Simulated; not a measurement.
**NH2O (doublet): PBE, r2SCAN, PBE0, B3LYP, wB97M-V, B2PLYP, RPA-PBE over vertical spin and charge gaps, cc-pVTZ**

Aim: run NH2O (doublet) with these functionals over vertical spin and charge gaps, and hold them against the top wave-function level at the same points.

Computed with an electronic-structure code, Gaussian basis. Level: cc-pVTZ, all electrons in the functionals, frozen cores in the correlation of double hybrids and RPA.

To be run: PBE, r2SCAN, PBE0, B3LYP, wB97M-V, B2PLYP, RPA-PBE, at charge 0, doublet; charge 0, quartet; charge 1, singlet; charge 1, triplet.

6 further runs of the same task are left out: 1 for a known fault of the program, 5 set aside as unsound or not needed.

## Step 1: What is computed

The geometry is a PBE0/def2-TZVP stationary point (not a proven minimum).

4 atoms, charge 0, spin multiplicity 2.

Atoms are counted from 1 here; the program's logs count them from 0.

Bond lengths: N1–O2 1.354 Å, N1–H3 1.026 Å, O2–H4 0.964 Å. Angles: O2–N1–H3 101.2°, N1–O2–H4 104.4°.

No dispersion term is added; wB97M-V holds VV10 nonlocal correlation. B3LYP takes the VWN-RPA correlation.

The geometry shown and the zero of energy belong to the point charge 0, doublet. The yardstick, UCCSDT(Q), and other wave-function levels (R restricted, U unrestricted, valence and pair active spaces) come from earlier runs.

## Step 2: PBE, charge 0, doublet

in.yaml

```yaml
crystal:
  periodic: [false, false, false]
  atoms:
    - {symbol: N, position_ang: [0.000000, -0.176115, 0.698274]}
    - {symbol: O, position_ang: [0.000000, 0.150778, -0.615224]}
    - {symbol: H, position_ang: [0.000000, 0.752120, 1.135262]}
    - {symbol: H, position_ang: [0.000000, -0.698120, -1.073059]}
basis:
  gaussian: {orbitals: cc-pVTZ}
magnetization: {spin_polarized: true, initial_magnetization: 1}
hamiltonian: {xc: {name: PBE}}
output: {orbitals: {seedname: orbitals}}
```

Command:

```sh
$ dft run in.yaml --threads 2 --pin off --events-out ev --progress --plain --max-ram 16896MiB --backend cuda --devices 0, --max-vram 18GiB
```

Log, shortened:

```text
Functional definition: PBE
  name "PBE"
  cite "Perdew, Burke & Ernzerhof, Phys. Rev. Lett. 77, 3865 (1996) doi:10.1103/PhysRevLett.77.3865"
  parent pbe
[...]
462 factors; their error is unknown
[...]
mean field -3564.37202678 eV, -130.9882559659 hartree, gradient 2.0e-5 eV, S^2 0.752410; 0 other end points of the search recorded, 0 dependent functions left out
reference -3564.37204671 eV, -130.9882566986 hartree; 9, 8 occupied and 79, 80 virtual orbitals, 462 factors
Total energy: -3564.37204671 eV, -130.9882566986 hartree
```

Run time: 2 s. Hardware: 1 × H100 (card shared with other runs) with 2 threads of AMD EPYC 7R13, shared host; peak host memory 0.78 GiB.

From the report: ⟨S²⟩ of the determinant 0.752 (pure doublet: 0.75).

## Step 3: PBE, charge 0, quartet

Changes to in.yaml since step 2:

```diff
@@ -9,3 +9,3 @@
   gaussian: {orbitals: cc-pVTZ}
-magnetization: {spin_polarized: true, initial_magnetization: 1}
+magnetization: {spin_polarized: true, initial_magnetization: 3}
 hamiltonian: {xc: {name: PBE}}
```

The command is unchanged.

Log, shortened:

```text
Functional definition: PBE
  name "PBE"
  cite "Perdew, Burke & Ernzerhof, Phys. Rev. Lett. 77, 3865 (1996) doi:10.1103/PhysRevLett.77.3865"
  parent pbe
[...]
462 factors; their error is unknown
[...]
mean field -3557.38272148 eV, -130.7314037337 hartree, gradient 1.6e-5 eV, S^2 3.753883; 4 other end points of the search recorded, 0 dependent functions left out
reference -3557.38275744 eV, -130.7314050552 hartree; 10, 7 occupied and 78, 81 virtual orbitals, 462 factors
Total energy: -3557.38275744 eV, -130.7314050552 hartree
```

Wall time 1.3 s (1 × H100 (card shared with other runs) with 2 threads of AMD EPYC 7R13, shared host); peak host memory 0.79 GiB.

From the report: ⟨S²⟩ of the determinant 3.754 (pure quartet: 3.75).

From charge 0, doublet: +161.2 kcal/mol.

## Step 4: PBE, charge 1, singlet

Changes to in.yaml since step 3:

```diff
@@ -9,3 +9,4 @@
   gaussian: {orbitals: cc-pVTZ}
-magnetization: {spin_polarized: true, initial_magnetization: 3}
+total_charge: 1
+magnetization: {spin_polarized: true, initial_magnetization: 0}
 hamiltonian: {xc: {name: PBE}}
```

Command:

```sh
$ dft run in.yaml --threads 1 --pin off --events-out ev --progress --plain --max-ram 2816MiB --backend cpu
```

Log, shortened:

```text
Functional definition: PBE
  name "PBE"
  cite "Perdew, Burke & Ernzerhof, Phys. Rev. Lett. 77, 3865 (1996) doi:10.1103/PhysRevLett.77.3865"
  parent pbe
[...]
462 factors; their error is unknown
[...]
mean field -3554.58879284 eV, -130.6287287499 hartree, gradient 5.3e-6 eV, S^2 0.000000; 1 other end points of the search recorded, 0 dependent functions left out
reference -3554.58881079 eV, -130.6287294099 hartree; 8, 8 occupied and 80, 80 virtual orbitals, 462 factors
Total energy: -3554.58881079 eV, -130.6287294099 hartree
```

Run time: 2.1 s. Hardware: 1 thread of AMD EPYC 7R13, shared host.

From the report: ⟨S²⟩ of the determinant 0.000 (pure singlet: 0.00).

From charge 0, doublet: +225.6 kcal/mol.

## Step 5: PBE, charge 1, triplet

Changes to in.yaml since step 4:

```diff
@@ -10,3 +10,3 @@
 total_charge: 1
-magnetization: {spin_polarized: true, initial_magnetization: 0}
+magnetization: {spin_polarized: true, initial_magnetization: 2}
 hamiltonian: {xc: {name: PBE}}
```

Command:

```sh
$ dft run in.yaml --threads 2 --pin off --events-out ev --progress --plain --max-ram 16896MiB --backend cuda --devices 0, --max-vram 18GiB
```

Log, shortened:

```text
Functional definition: PBE
  name "PBE"
  cite "Perdew, Burke & Ernzerhof, Phys. Rev. Lett. 77, 3865 (1996) doi:10.1103/PhysRevLett.77.3865"
  parent pbe
[...]
462 factors; their error is unknown
[...]
mean field -3553.22273202 eV, -130.5785269410 hartree, gradient 5.8e-5 eV, S^2 2.003714; 0 other end points of the search recorded, 0 dependent functions left out
reference -3553.22274942 eV, -130.5785275803 hartree; 9, 7 occupied and 79, 81 virtual orbitals, 462 factors
Total energy: -3553.22274942 eV, -130.5785275803 hartree
```

It took 1.9 s on 1 × H100 (card shared with other runs) with 2 threads of AMD EPYC 7R13, shared host; peak host memory 0.79 GiB.

From the report: ⟨S²⟩ of the determinant 2.004 (pure triplet: 2.00).

From charge 0, doublet: +257.1 kcal/mol.

## Step 6: r2SCAN, charge 0, doublet

Changes to in.yaml since step 5:

```diff
@@ -9,5 +9,4 @@
   gaussian: {orbitals: cc-pVTZ}
-total_charge: 1
-magnetization: {spin_polarized: true, initial_magnetization: 2}
-hamiltonian: {xc: {name: PBE}}
-output: {orbitals: {seedname: orbitals}}
+magnetization: {spin_polarized: true, initial_magnetization: 1}
+hamiltonian: {xc: {name: r2SCAN}}
+output: {forces: true}
```

Same command.

Log:

```text
Functional definition: r2SCAN
  name "r2SCAN"
  cite "Furness, Kaplan, Ning, Perdew & Sun, J. Phys. Chem. Lett. 11, 8208 (2020) doi:10.1021/acs.jpclett.0c02405"
  cite "Furness, Kaplan, Ning, Perdew & Sun, J. Phys. Chem. Lett. 11, 9248 (2020) doi:10.1021/acs.jpclett.0c03077"
  parent r2scan
  parameter k0 = 0.174
  parameter k1 = 0.065
  parameter a1 = 4.9479
  exchange = r2scan_x(k0 = k0, k1 = k1, a1 = a1)
  correlation = r2scan_c
462 factors; their error is unknown
mean field evaluation 1: about -3563.8589 eV, gradient 2.6e1 eV
mean field evaluation 2: about -3562.9172 eV, gradient 3.1e1 eV
mean field evaluation 4: about -3566.4026 eV, gradient 1.6e0 eV
mean field evaluation 8: about -3566.4027 eV, gradient 4.6e-2 eV
mean field evaluation 16: about -3566.4027 eV, gradient 5.6e-5 eV
mean field -3566.40268210 eV, -131.0628811727 hartree, gradient 5.6e-5 eV, S^2 0.755150; 0 other end points of the search recorded, 0 dependent functions left out
the calculation of the forces begins
reference -3566.40268845 eV, -131.0628814060 hartree; 9, 8 occupied and 79, 80 virtual orbitals, 462 factors
Total energy: -3566.40268845 eV, -131.0628814060 hartree
Atom 0 at     0.000000    -0.176115     0.698274 Å, force    -0.000000    -0.306419     0.693637 eV/Å
Atom 1 at     0.000000     0.150778    -0.615224 Å, force    -0.000000     0.307770    -0.688871 eV/Å
Atom 2 at     0.000000     0.752120     1.135262 Å, force     0.000000     0.066756    -0.021889 eV/Å
Atom 3 at     0.000000    -0.698120    -1.073059 Å, force     0.000000    -0.068106     0.017123 eV/Å
Dipole moment:    -0.000000     0.011192    -0.157772 e Å
```

It took 1.4 s on 1 × H100 (card shared with other runs) with 2 threads of AMD EPYC 7R13, shared host; peak host memory 0.8 GiB.

From the report: ⟨S²⟩ of the determinant 0.755 (pure doublet: 0.75).

## Step 7: r2SCAN, charge 0, quartet

Changes to in.yaml since step 6:

```diff
@@ -9,3 +9,3 @@
   gaussian: {orbitals: cc-pVTZ}
-magnetization: {spin_polarized: true, initial_magnetization: 1}
+magnetization: {spin_polarized: true, initial_magnetization: 3}
 hamiltonian: {xc: {name: r2SCAN}}
```

Same command.

Log:

```text
Functional definition: r2SCAN
  name "r2SCAN"
  cite "Furness, Kaplan, Ning, Perdew & Sun, J. Phys. Chem. Lett. 11, 8208 (2020) doi:10.1021/acs.jpclett.0c02405"
  cite "Furness, Kaplan, Ning, Perdew & Sun, J. Phys. Chem. Lett. 11, 9248 (2020) doi:10.1021/acs.jpclett.0c03077"
  parent r2scan
  parameter k0 = 0.174
  parameter k1 = 0.065
  parameter a1 = 4.9479
  exchange = r2scan_x(k0 = k0, k1 = k1, a1 = a1)
  correlation = r2scan_c
462 factors; their error is unknown
mean field evaluation 1: about -3556.1326 eV, gradient 2.7e1 eV
mean field evaluation 2: about -3552.8313 eV, gradient 4.1e1 eV
mean field evaluation 4: about -3558.7903 eV, gradient 1.1e1 eV
mean field evaluation 8: about -3559.2459 eV, gradient 3.7e-1 eV
mean field evaluation 16: about -3559.2407 eV, gradient 3.3e-3 eV
mean field evaluation 32: about -3559.1503 eV, gradient 3.1e0 eV
mean field -3559.24065296 eV, -130.7996814564 hartree, gradient 9.3e-6 eV, S^2 3.759241; 3 other end points of the search recorded, 0 dependent functions left out
the calculation of the forces begins
reference -3559.24066345 eV, -130.7996818417 hartree; 10, 7 occupied and 78, 81 virtual orbitals, 462 factors
Total energy: -3559.24066345 eV, -130.7996818417 hartree
Atom 0 at     0.000000    -0.176115     0.698274 Å, force    -0.000000     0.070635    -2.235607 eV/Å
Atom 1 at     0.000000     0.150778    -0.615224 Å, force    -0.000000     3.106958     3.971453 eV/Å
Atom 2 at     0.000000     0.752120     1.135262 Å, force     0.000000     1.275719     1.489704 eV/Å
Atom 3 at     0.000000    -0.698120    -1.073059 Å, force     0.000000    -4.453311    -3.225550 eV/Å
Dipole moment:    -0.000000     0.242037     0.512376 e Å
```

Run time: 1.9 s. Hardware: 1 × H100 (card shared with other runs) with 2 threads of AMD EPYC 7R13, shared host; peak host memory 0.8 GiB.

From the report: ⟨S²⟩ of the determinant 3.759 (pure quartet: 3.75).

From charge 0, doublet: +165.2 kcal/mol.

## Step 8: r2SCAN, charge 1, singlet

Changes to in.yaml since step 7:

```diff
@@ -9,4 +9,4 @@
   gaussian: {orbitals: cc-pVTZ}
-magnetization: {spin_polarized: true, initial_magnetization: 3}
+total_charge: 1
+magnetization: {spin_polarized: true, initial_magnetization: 0}
 hamiltonian: {xc: {name: r2SCAN}}
-output: {forces: true}
```

Command:

```sh
$ dft run in.yaml --threads 1 --pin off --events-out ev --progress --plain --max-ram 2816MiB --backend cpu
```

Log, shortened:

```text
Functional definition: r2SCAN
  name "r2SCAN"
  cite "Furness, Kaplan, Ning, Perdew & Sun, J. Phys. Chem. Lett. 11, 8208 (2020) doi:10.1021/acs.jpclett.0c02405"
  cite "Furness, Kaplan, Ning, Perdew & Sun, J. Phys. Chem. Lett. 11, 9248 (2020) doi:10.1021/acs.jpclett.0c03077"
  parent r2scan
[...]
462 factors; their error is unknown
[...]
mean field -3556.31869464 eV, -130.6923014686 hartree, gradient 1.6e-5 eV, S^2 0.088530; 5 other end points of the search recorded, 0 dependent functions left out
reference -3556.31869931 eV, -130.6923016402 hartree; 8, 8 occupied and 80, 80 virtual orbitals, 462 factors
Total energy: -3556.31869931 eV, -130.6923016402 hartree
```

It took 8 s on 1 thread of AMD EPYC 7R13, shared host.

From the report: ⟨S²⟩ of the determinant 0.089 (pure singlet: 0.00).

From charge 0, doublet: +232.5 kcal/mol.

## Step 9: r2SCAN, charge 1, triplet

Changes to in.yaml since step 8:

```diff
@@ -10,3 +10,3 @@
 total_charge: 1
-magnetization: {spin_polarized: true, initial_magnetization: 0}
+magnetization: {spin_polarized: true, initial_magnetization: 2}
 hamiltonian: {xc: {name: r2SCAN}}
```

Command:

```sh
$ dft run in.yaml --threads 2 --pin off --events-out ev --progress --plain --max-ram 16896MiB --backend cuda --devices 0, --max-vram 18GiB
```

Log, shortened:

```text
Functional definition: r2SCAN
  name "r2SCAN"
  cite "Furness, Kaplan, Ning, Perdew & Sun, J. Phys. Chem. Lett. 11, 8208 (2020) doi:10.1021/acs.jpclett.0c02405"
  cite "Furness, Kaplan, Ning, Perdew & Sun, J. Phys. Chem. Lett. 11, 9248 (2020) doi:10.1021/acs.jpclett.0c03077"
  parent r2scan
[...]
462 factors; their error is unknown
[...]
mean field -3555.22064328 eV, -130.6519488256 hartree, gradient 4.2e-5 eV, S^2 2.007852; 0 other end points of the search recorded, 0 dependent functions left out
reference -3555.22064798 eV, -130.6519489981 hartree; 9, 7 occupied and 79, 81 virtual orbitals, 462 factors
Total energy: -3555.22064798 eV, -130.6519489981 hartree
```

Run time: 1.4 s. Hardware: 1 × H100 (card shared with other runs) with 2 threads of AMD EPYC 7R13, shared host; peak host memory 0.8 GiB.

From the report: ⟨S²⟩ of the determinant 2.008 (pure triplet: 2.00).

From charge 0, doublet: +257.9 kcal/mol.

## Step 10: PBE0, charge 0, doublet

Changes to in.yaml since step 9:

```diff
@@ -9,4 +9,4 @@
   gaussian: {orbitals: cc-pVTZ}
-total_charge: 1
-magnetization: {spin_polarized: true, initial_magnetization: 2}
-hamiltonian: {xc: {name: r2SCAN}}
+magnetization: {spin_polarized: true, initial_magnetization: 1}
+hamiltonian: {xc: {name: PBE0}}
+output: {forces: true, orbitals: {seedname: orbitals}}
```

The command is unchanged.

Log, shortened:

```text
Functional definition: PBE0
  name "PBE0"
  cite "Adamo & Barone, J. Chem. Phys. 110, 6158 (1999) doi:10.1063/1.478522"
  cite "Perdew, Burke & Ernzerhof, Phys. Rev. Lett. 77, 3865 (1996) doi:10.1103/PhysRevLett.77.3865"
  parent pbe
[...]
465 factors; their error is unknown
[...]
mean field -3564.29718932 eV, -130.9855057402 hartree, gradient 4.6e-5 eV, S^2 0.754242; 0 other end points of the search recorded, 0 dependent functions left out
[...]
Total energy: -3564.29720398 eV, -130.9855062787 hartree
Atom 0 at     0.000000    -0.176115     0.698274 Å, force    -0.000000    -0.016569     0.088771 eV/Å
Atom 1 at     0.000000     0.150778    -0.615224 Å, force     0.000000    -0.040442    -0.123534 eV/Å
Atom 2 at     0.000000     0.752120     1.135262 Å, force     0.000000    -0.028322    -0.035773 eV/Å
Atom 3 at     0.000000    -0.698120    -1.073059 Å, force     0.000000     0.085332     0.070536 eV/Å
Dipole moment:    -0.000000     0.010614    -0.151526 e Å
```

It took 2.5 s on 1 × H100 (card shared with other runs) with 2 threads of AMD EPYC 7R13, shared host; peak host memory 0.81 GiB.

From the report: ⟨S²⟩ of the determinant 0.754 (pure doublet: 0.75).

## Step 11: PBE0, charge 0, quartet

Changes to in.yaml since step 10:

```diff
@@ -9,3 +9,3 @@
   gaussian: {orbitals: cc-pVTZ}
-magnetization: {spin_polarized: true, initial_magnetization: 1}
+magnetization: {spin_polarized: true, initial_magnetization: 3}
 hamiltonian: {xc: {name: PBE0}}
```

Launched as before.

Log, shortened:

```text
Functional definition: PBE0
  name "PBE0"
  cite "Adamo & Barone, J. Chem. Phys. 110, 6158 (1999) doi:10.1063/1.478522"
  cite "Perdew, Burke & Ernzerhof, Phys. Rev. Lett. 77, 3865 (1996) doi:10.1103/PhysRevLett.77.3865"
  parent pbe
[...]
465 factors; their error is unknown
[...]
mean field -3556.96611497 eV, -130.7160937270 hartree, gradient 2.3e-5 eV, S^2 3.758279; 2 other end points of the search recorded, 0 dependent functions left out
[...]
Total energy: -3556.96613956 eV, -130.7160946307 hartree
Atom 0 at     0.000000    -0.176115     0.698274 Å, force    -0.000000     0.627474    -2.866432 eV/Å
Atom 1 at     0.000000     0.150778    -0.615224 Å, force     0.000000     2.705151     4.569629 eV/Å
Atom 2 at     0.000000     0.752120     1.135262 Å, force     0.000000     0.971230     1.456249 eV/Å
Atom 3 at     0.000000    -0.698120    -1.073059 Å, force    -0.000000    -4.303855    -3.159446 eV/Å
Dipole moment:    -0.000000     0.277879     0.565609 e Å
```

Run time: 1.3 s. Hardware: 1 × H100 (card shared with other runs) with 2 threads of AMD EPYC 7R13, shared host; peak host memory 0.82 GiB.

From the report: ⟨S²⟩ of the determinant 3.758 (pure quartet: 3.75).

From charge 0, doublet: +169.1 kcal/mol.

[end of part 1 of 3]
